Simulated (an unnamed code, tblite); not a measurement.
# The cluster Sn₂O: spin-state energies by level, part 3 of 4

Aim: set other spin states of the cluster Sn₂O against its singlet, on many levels of theory.

unnamed code, Gaussian basis; as each input shows. Earlier steps stand in the parts before.

### 27 Quintet, first pass, PBE0-D4/def2-SVP

in.yaml

```yaml
crystal:
  periodic: [false, false, false]
  atoms:
    - {symbol: Sn, position_ang: [-1.035515, 0.301712, 1.147823]}
    - {symbol: Sn, position_ang: [1.348004, -0.747530, -0.324352]}
    - {symbol: O, position_ang: [-0.312499, 0.445817, -0.823472]}
basis:
  gaussian: {orbitals: def2-SVP, initial_orbitals: start.molden}
magnetization: {spin_polarized: true, initial_magnetization: 4}
hamiltonian: {xc: pbe0, dispersion: d4}
output: {orbitals: {seedname: orbitals}}
```

Launch:

```sh
$ dft run in.yaml --threads 2 --pin off --events-out ev --progress --plain --max-ram 4352MiB
```

What it wrote, cut to the lines that bear on the results:

```text
Functional definition: PBE0
  name "PBE0"
  cite "Adamo & Barone, J. Chem. Phys. 110, 6158 (1999) doi:10.1063/1.478522"
  cite "Perdew, Burke & Ernzerhof, Phys. Rev. Lett. 77, 3865 (1996) doi:10.1103/PhysRevLett.77.3865"
  parent pbe
[...]
812 factors; integrals over basis functions are off by at most 1.7e-4 eV
[...]
mean field -13703.11363812 eV, -503.5801378969 hartree, gradient 4.9e-6 eV, S^2 6.013102; 6 other end points of the search recorded, 0 dependent functions left out
reference -13703.11366399 eV, -503.5801388475 hartree; 28, 24 occupied and 38, 42 virtual orbitals, 812 factors
Total energy: -13703.20298356 eV, -503.5834212813 hartree
```

It took 14 s on 2 threads of Arm Neoverse V2, shared host.

HOMO -4.33 eV, LUMO -5.66 eV (over both spins; with the spin held, an empty level of the minority spin lies below the top filled one); ⟨S²⟩ 6.013 (pure: 6.00); the next solution that the search met lies 0.038 eV higher.

### 28 Quintet, GFN1-xTB

Tight binding, by tblite at 300 K electronic temperature and without a spin-polarisation term:

```python
tblite.interface.Calculator('GFN1-xTB', numbers, positions, charge=0, uhf=4).singlepoint()
```

Energy -255.9486 eV.

### 29 Quintet, GFN2-xTB

Tight binding, by tblite at 300 K electronic temperature and without a spin-polarisation term:

```python
tblite.interface.Calculator('GFN2-xTB', numbers, positions, charge=0, uhf=4).singlepoint()
```

Energy -219.9108 eV.

### 30 Quintet, PBE0-D4/def2-TZVP

Edit in.yaml of step 27 so:

```diff
@@ -7,5 +7,6 @@
 basis:
-  gaussian: {orbitals: def2-SVP, initial_orbitals: start.molden}
+  gaussian: {orbitals: def2-TZVP, initial_orbitals: start.molden}
 magnetization: {spin_polarized: true, initial_magnetization: 4}
 hamiltonian: {xc: pbe0, dispersion: d4}
+scf: {omitted_lower_state_checks: [starts]}
 output: {orbitals: {seedname: orbitals}}
```

The command is unchanged.

What it wrote, cut to the lines that bear on the results:

```text
Functional definition: PBE0
  name "PBE0"
  cite "Adamo & Barone, J. Chem. Phys. 110, 6158 (1999) doi:10.1063/1.478522"
  cite "Perdew, Burke & Ernzerhof, Phys. Rev. Lett. 77, 3865 (1996) doi:10.1103/PhysRevLett.77.3865"
  parent pbe
[...]
1073 factors; their error is unknown
[...]
mean field -13706.06681095 eV, -503.6886649965 hartree, gradient 4.5e-6 eV, S^2 6.009174; 2 other end points of the search recorded, 0 dependent functions left out
reference -13706.06684324 eV, -503.6886661834 hartree; 28, 24 occupied and 103, 107 virtual orbitals, 1073 factors
Total energy: -13706.15616282 eV, -503.6919486171 hartree
Checks for a lower state left out: starts
```

Run time: 57 s. Hardware: 2 threads of Arm Neoverse V2, shared host.

HOMO -4.41 eV, LUMO -5.78 eV (over both spins; with the spin held, an empty level of the minority spin lies below the top filled one); ⟨S²⟩ 6.009 (pure: 6.00); the next solution that the search met lies 0.025 eV higher.

### 31 Quintet, PBE-D4/def2-TZVP

Edit in.yaml of step 30 so:

```diff
@@ -9,3 +9,3 @@
 magnetization: {spin_polarized: true, initial_magnetization: 4}
-hamiltonian: {xc: pbe0, dispersion: d4}
+hamiltonian: {xc: pbe, dispersion: d4}
 scf: {omitted_lower_state_checks: [starts]}
```

The command is unchanged.

What it wrote, cut to the lines that bear on the results:

```text
Functional definition: PBE
  name "PBE"
  cite "Perdew, Burke & Ernzerhof, Phys. Rev. Lett. 77, 3865 (1996) doi:10.1103/PhysRevLett.77.3865"
  parent pbe
[...]
927 factors; their error is unknown
[...]
mean field -13705.98174776 eV, -503.6855389820 hartree, gradient 9.0e-6 eV, S^2 6.004726; 0 other end points of the search recorded, 0 dependent functions left out
reference -13705.98179055 eV, -503.6855405546 hartree; 28, 24 occupied and 103, 107 virtual orbitals, 927 factors
Total energy: -13706.08784134 eV, -503.6894378492 hartree
Checks for a lower state left out: starts
```

Wall time 6 s (2 threads of Arm Neoverse V2, shared host).

From the report: HOMO -3.57 eV, LUMO -6.92 eV (over both spins; with the spin held, an empty level of the minority spin lies below the top filled one); ⟨S²⟩ 6.005 (pure: 6.00).

### 32 Quintet, r2SCAN-D4/def2-TZVP

Edit in.yaml of step 31 so:

```diff
@@ -9,3 +9,3 @@
 magnetization: {spin_polarized: true, initial_magnetization: 4}
-hamiltonian: {xc: pbe, dispersion: d4}
+hamiltonian: {xc: r2scan, dispersion: d4}
 scf: {omitted_lower_state_checks: [starts]}
```

Same command.

What it wrote, cut to the lines that bear on the results:

```text
Functional definition: r2SCAN
  name "r2SCAN"
  cite "Furness, Kaplan, Ning, Perdew & Sun, J. Phys. Chem. Lett. 11, 8208 (2020) doi:10.1021/acs.jpclett.0c02405"
  cite "Furness, Kaplan, Ning, Perdew & Sun, J. Phys. Chem. Lett. 11, 9248 (2020) doi:10.1021/acs.jpclett.0c03077"
  parent r2scan
[...]
927 factors; their error is unknown
[...]
mean field -13711.46362855 eV, -503.8869943854 hartree, gradient 9.6e-6 eV, S^2 6.010658; 0 other end points of the search recorded, 0 dependent functions left out
reference -13711.46364859 eV, -503.8869951219 hartree; 28, 24 occupied and 103, 107 virtual orbitals, 927 factors
Total energy: -13711.48227345 eV, -503.8876795728 hartree
Checks for a lower state left out: starts
```

It took 14 s on 2 threads of Arm Neoverse V2, shared host.

Report: HOMO -3.81 eV, LUMO -6.68 eV (over both spins; with the spin held, an empty level of the minority spin lies below the top filled one); ⟨S²⟩ 6.011 (pure: 6.00).

### 33 Quintet, HSE06-D4/def2-TZVP

Edit in.yaml of step 32 so:

```diff
@@ -9,3 +9,3 @@
 magnetization: {spin_polarized: true, initial_magnetization: 4}
-hamiltonian: {xc: r2scan, dispersion: d4}
+hamiltonian: {xc: hse06, dispersion: d4}
 scf: {omitted_lower_state_checks: [starts]}
```

Launched as before.

What it wrote, cut to the lines that bear on the results:

```text
Functional definition: HSE06
  name "HSE06"
  cite "Heyd, Scuseria & Ernzerhof, J. Chem. Phys. 118, 8207 (2003) doi:10.1063/1.1564060"
  cite "Krukau, Vydrov, Izmaylov & Scuseria, J. Chem. Phys. 125, 224106 (2006) doi:10.1063/1.2404663"
  cite "Heyd & Scuseria, J. Chem. Phys. 120, 7274 (2004) doi:10.1063/1.1668634"
  cite "Ernzerhof & Perdew, J. Chem. Phys. 109, 3313 (1998) doi:10.1063/1.476928"
[...]
1073 factors; their error is unknown
63 factors; integrals over basis functions are off by at most 1.3e-6 eV
[...]
mean field -13705.92658661 eV, -503.6835118473 hartree, gradient 6.1e-6 eV, S^2 6.009666; 0 other end points of the search recorded, 0 dependent functions left out
reference -13705.92662973 eV, -503.6835134319 hartree; 28, 24 occupied and 103, 107 virtual orbitals, 1073 factors
Total energy: -13706.01338677 eV, -503.6867016942 hartree
Checks for a lower state left out: starts
```

Wall time 9.5 s (2 threads of Arm Neoverse V2, shared host); peak memory 0.57 GiB.

HOMO -4.06 eV, LUMO -6.16 eV (over both spins; with the spin held, an empty level of the minority spin lies below the top filled one); ⟨S²⟩ 6.010 (pure: 6.00).

### 34 Quintet, r2SCAN0-D4/def2-TZVP

Edit in.yaml of step 33 so:

```diff
@@ -9,3 +9,3 @@
 magnetization: {spin_polarized: true, initial_magnetization: 4}
-hamiltonian: {xc: hse06, dispersion: d4}
+hamiltonian: {xc: {name: r2SCAN0}, dispersion: d4}
 scf: {omitted_lower_state_checks: [starts]}
```

The command is unchanged.

What it wrote, cut to the lines that bear on the results:

```text
Functional definition: r2SCAN0
  name "r2SCAN0"
  cite "Bursch, Neugebauer, Ehlert & Grimme, J. Chem. Phys. 156, 134105 (2022) doi:10.1063/5.0086040"
  cite "Furness, Kaplan, Ning, Perdew & Sun, J. Phys. Chem. Lett. 11, 8208 (2020) doi:10.1021/acs.jpclett.0c02405"
  cite "Furness, Kaplan, Ning, Perdew & Sun, J. Phys. Chem. Lett. 11, 9248 (2020) doi:10.1021/acs.jpclett.0c03077"
  parent r2scan
[...]
1073 factors; their error is unknown
[...]
mean field -13709.59105550 eV, -503.8181785950 hartree, gradient 1.0e-6 eV, S^2 6.031478; 0 other end points of the search recorded, 0 dependent functions left out
reference -13709.59107070 eV, -503.8181791538 hartree; 28, 24 occupied and 103, 107 virtual orbitals, 1073 factors
Total energy: -13709.61606247 eV, -503.8190975844 hartree
Checks for a lower state left out: starts
```

Run time: 18 s. Hardware: 2 threads of Arm Neoverse V2, shared host; peak memory 0.61 GiB.

From the report: HOMO -4.52 eV, LUMO -5.25 eV (over both spins; with the spin held, an empty level of the minority spin lies below the top filled one); ⟨S²⟩ 6.031 (pure: 6.00).

### 35 Quintet, PBE-QIDH/def2-TZVP

Edit in.yaml of step 34 so:

```diff
@@ -9,4 +9,3 @@
 magnetization: {spin_polarized: true, initial_magnetization: 4}
-hamiltonian: {xc: {name: r2SCAN0}, dispersion: d4}
+hamiltonian: {xc: {name: PBE-QIDH}}
 scf: {omitted_lower_state_checks: [starts]}
-output: {orbitals: {seedname: orbitals}}
```

Same command.

What it wrote, cut to the lines that bear on the results:

```text
Functional definition: PBE-QIDH
  name "PBE-QIDH"
  cite "Brémond, Sancho-García, Pérez-Jiménez & Adamo, J. Chem. Phys. 141, 031101 (2014) doi:10.1063/1.4890314"
  cite "Perdew, Burke & Ernzerhof, Phys. Rev. Lett. 77, 3865 (1996) doi:10.1103/PhysRevLett.77.3865"
[...]
1165 factors; integrals over basis functions are off by at most 7.7e-4 eV
[...]
mean field -13687.11469725 eV, -502.9921876643 hartree, gradient 2.8e-6 eV, S^2 6.043630; 0 other end points of the search recorded, 0 dependent functions left out
9 core orbitals not correlated: weight in the atoms' cores, before any rotation towards them, 1.000 or more for the frozen orbitals, at most 0.000 for the correlated occupied ones
reference -13687.11471036 eV, -502.9921881461 hartree; 19, 15 occupied and 103, 107 virtual orbitals, 1165 factors
second order -22.79234966 eV of doubles, -0.00000000 eV of singles
Total energy: -13694.71216025 eV, -503.2713892797 hartree
Checks for a lower state left out: starts
```

It took 7.5 s on 2 threads of Arm Neoverse V2, shared host.

⟨S²⟩ 6.044 (pure: 6.00).

### 36 Quintet, B97M-V/def2-TZVP

Edit in.yaml of step 35 so:

```diff
@@ -9,3 +9,4 @@
 magnetization: {spin_polarized: true, initial_magnetization: 4}
-hamiltonian: {xc: {name: PBE-QIDH}}
+hamiltonian: {xc: {name: B97M-V}}
 scf: {omitted_lower_state_checks: [starts]}
+output: {orbitals: {seedname: orbitals}}
```

Same command.

What it wrote, cut to the lines that bear on the results:

```text
Functional definition: B97M-V
  name "B97M-V"
  cite "Mardirossian & Head-Gordon, J. Chem. Phys. 142, 074111 (2015) doi:10.1063/1.4907719"
  cite "Becke, J. Chem. Phys. 107, 8554 (1997) doi:10.1063/1.475007"
  cite "Vydrov & Van Voorhis, J. Chem. Phys. 133, 244103 (2010) doi:10.1063/1.3521275"
  # Of w^i u^j: cxij and so on, Table III.
[...]
  gx(w, u) = cx00 + cx01*u + cx02*u^2 + (cx10 + cx11*u)*w
[...]
      + integral(e_c_pw_mod_opposite_spin*gos(b97_w_opposite, b97_u_opposite)) + vv10(b, c)
[...]
927 factors; their error is unknown
[...]
mean field -13707.05354326 eV, -503.7249267402 hartree, gradient 9.3e-6 eV, S^2 6.007782; 0 other end points of the search recorded, 0 dependent functions left out
reference -13707.05360369 eV, -503.7249289611 hartree; 28, 24 occupied and 103, 107 virtual orbitals, 927 factors
Total energy: -13707.05360369 eV, -503.7249289611 hartree
Checks for a lower state left out: starts
```

Run time: 25 s. Hardware: 2 threads of Arm Neoverse V2, shared host.

HOMO -3.61 eV, LUMO -6.54 eV (over both spins; with the spin held, an empty level of the minority spin lies below the top filled one); ⟨S²⟩ 6.008 (pure: 6.00).

### 37 Quintet, revPBE-D4/def2-TZVP

Edit in.yaml of step 36 so:

```diff
@@ -9,3 +9,3 @@
 magnetization: {spin_polarized: true, initial_magnetization: 4}
-hamiltonian: {xc: {name: B97M-V}}
+hamiltonian: {xc: {name: revPBE}, dispersion: d4}
 scf: {omitted_lower_state_checks: [starts]}
```

Launched as before.

What it wrote, cut to the lines that bear on the results:

```text
Functional definition: revPBE
  name "revPBE"
  cite "Zhang & Yang, Phys. Rev. Lett. 80, 890 (1998) doi:10.1103/PhysRevLett.80.890"
  cite "Perdew, Burke & Ernzerhof, Phys. Rev. Lett. 77, 3865 (1996) doi:10.1103/PhysRevLett.77.3865"
[...]
927 factors; their error is unknown
[...]
mean field -13710.11238566 eV, -503.8373371249 hartree, gradient 6.7e-6 eV, S^2 6.005413; 0 other end points of the search recorded, 0 dependent functions left out
reference -13710.11243875 eV, -503.8373390760 hartree; 28, 24 occupied and 103, 107 virtual orbitals, 927 factors
Total energy: -13710.33519703 eV, -503.8455252919 hartree
Checks for a lower state left out: starts
```

Wall time 6 s (2 threads of Arm Neoverse V2, shared host).

From the report: HOMO -3.54 eV, LUMO -6.77 eV (over both spins; with the spin held, an empty level of the minority spin lies below the top filled one); ⟨S²⟩ 6.005 (pure: 6.00).

### 38 Quintet, ωB97X-V/def2-TZVP

Edit in.yaml of step 37 so:

```diff
@@ -9,3 +9,3 @@
 magnetization: {spin_polarized: true, initial_magnetization: 4}
-hamiltonian: {xc: {name: revPBE}, dispersion: d4}
+hamiltonian: {xc: {name: wB97X-V}}
 scf: {omitted_lower_state_checks: [starts]}
```

The command is unchanged.

What it wrote, cut to the lines that bear on the results:

```text
Functional definition: wB97X-V
  name "wB97X-V"
  cite "Mardirossian & Head-Gordon, Phys. Chem. Chem. Phys. 16, 9904 (2014) doi:10.1039/C3CP54374A"
  cite "Becke, J. Chem. Phys. 107, 8554 (1997) doi:10.1063/1.475007"
  cite "Vydrov & Van Voorhis, J. Chem. Phys. 133, 244103 (2010) doi:10.1063/1.3521275"
[...]
      + integral(e_c_pw_opposite_spin*poly(b97_u_opposite, cos0, cos1)) + vv10(b, c)
[...]
1015 factors; their error is unknown
194 factors; integrals over basis functions are off by at most 7.9e-5 eV
[...]
mean field -13705.55173885 eV, -503.6697364463 hartree, gradient 8.2e-6 eV, S^2 6.021093; 0 other end points of the search recorded, 0 dependent functions left out
reference -13705.55174089 eV, -503.6697365212 hartree; 28, 24 occupied and 103, 107 virtual orbitals, 1015 factors
Total energy: -13705.55174089 eV, -503.6697365212 hartree
Checks for a lower state left out: starts
```

It took 37 s on 2 threads of Arm Neoverse V2, shared host; peak memory 0.64 GiB.

HOMO -6.17 eV, LUMO -3.80 eV (over both spins); ⟨S²⟩ 6.021 (pure: 6.00).

### 39 Quintet, r2SCANh-D4/def2-TZVP

Edit in.yaml of step 38 so:

```diff
@@ -9,3 +9,3 @@
 magnetization: {spin_polarized: true, initial_magnetization: 4}
-hamiltonian: {xc: {name: wB97X-V}}
+hamiltonian: {xc: {name: r2SCANh}, dispersion: d4}
 scf: {omitted_lower_state_checks: [starts]}
```

Same command.

What it wrote, cut to the lines that bear on the results:

```text
Functional definition: r2SCANh
  name "r2SCANh"
  cite "Bursch, Neugebauer, Ehlert & Grimme, J. Chem. Phys. 156, 134105 (2022) doi:10.1063/5.0086040"
  cite "Furness, Kaplan, Ning, Perdew & Sun, J. Phys. Chem. Lett. 11, 8208 (2020) doi:10.1021/acs.jpclett.0c02405"
  cite "Furness, Kaplan, Ning, Perdew & Sun, J. Phys. Chem. Lett. 11, 9248 (2020) doi:10.1021/acs.jpclett.0c03077"
  parent r2scan
[...]
957 factors; their error is unknown
[...]
mean field -13710.66135468 eV, -503.8575113643 hartree, gradient 5.5e-6 eV, S^2 6.017612; 0 other end points of the search recorded, 0 dependent functions left out
reference -13710.66137263 eV, -503.8575120240 hartree; 28, 24 occupied and 103, 107 virtual orbitals, 957 factors
Total energy: -13710.68300635 eV, -503.8583070487 hartree
Checks for a lower state left out: starts
```

Run time: 21 s. Hardware: 2 threads of Arm Neoverse V2, shared host.

From the report: HOMO -4.06 eV, LUMO -6.20 eV (over both spins; with the spin held, an empty level of the minority spin lies below the top filled one); ⟨S²⟩ 6.018 (pure: 6.00).

### 40 Quintet, BHLYP-D4/def2-TZVP

Edit in.yaml of step 39 so:

```diff
@@ -9,3 +9,3 @@
 magnetization: {spin_polarized: true, initial_magnetization: 4}
-hamiltonian: {xc: {name: r2SCANh}, dispersion: d4}
+hamiltonian: {xc: {name: BHLYP}, dispersion: d4}
 scf: {omitted_lower_state_checks: [starts]}
```

Launched as before.

What it wrote, cut to the lines that bear on the results:

```text
Functional definition: BHLYP
  name "BHLYP"
  cite "Becke, J. Chem. Phys. 98, 1372 (1993) doi:10.1063/1.464304"
  cite "Becke, Phys. Rev. A 38, 3098 (1988) doi:10.1103/PhysRevA.38.3098"
  cite "Lee, Yang & Parr, Phys. Rev. B 37, 785 (1988) doi:10.1103/PhysRevB.37.785"
[...]
1145 factors; their error is unknown
[...]
mean field -13703.26417469 eV, -503.5856700139 hartree, gradient 9.4e-6 eV, S^2 6.021138; 0 other end points of the search recorded, 0 dependent functions left out
reference -13703.26431045 eV, -503.5856750027 hartree; 28, 24 occupied and 103, 107 virtual orbitals, 1145 factors
Total energy: -13703.46741110 eV, -503.5931388141 hartree
Checks for a lower state left out: starts
```

Run time: 9.5 s. Hardware: 2 threads of Arm Neoverse V2, shared host; peak memory 0.57 GiB.

From the report: HOMO -4.97 eV, LUMO -4.17 eV (over both spins); ⟨S²⟩ 6.021 (pure: 6.00).

### 41 Quintet, LDA/def2-TZVP

Edit in.yaml of step 40 so:

```diff
@@ -9,3 +9,3 @@
 magnetization: {spin_polarized: true, initial_magnetization: 4}
-hamiltonian: {xc: {name: BHLYP}, dispersion: d4}
+hamiltonian: {xc: lda}
 scf: {omitted_lower_state_checks: [starts]}
```

The command is unchanged.

What it wrote, cut to the lines that bear on the results:

```text
Functional definition: SPW92
  name "SPW92"
  cite "Dirac, Proc. Camb. Phil. Soc. 26, 376 (1930) doi:10.1017/S0305004100016108"
  cite "Slater, Phys. Rev. 81, 385 (1951) doi:10.1103/PhysRev.81.385"
  cite "Perdew & Wang, Phys. Rev. B 45, 13244 (1992) doi:10.1103/PhysRevB.45.13244"
[...]
927 factors; their error is unknown
[...]
mean field -13675.14667113 eV, -502.5523708165 hartree, gradient 1.8e-6 eV, S^2 6.003031; 0 other end points of the search recorded, 0 dependent functions left out
reference -13675.14670476 eV, -502.5523720525 hartree; 28, 24 occupied and 103, 107 virtual orbitals, 927 factors
Total energy: -13675.14670476 eV, -502.5523720525 hartree
Checks for a lower state left out: starts
```

Run time: 2.1 s. Hardware: 2 threads of Arm Neoverse V2, shared host.

HOMO -3.63 eV, LUMO -7.37 eV (over both spins; with the spin held, an empty level of the minority spin lies below the top filled one); ⟨S²⟩ 6.003 (pure: 6.00).

(Part 3 of 4 ends here.)
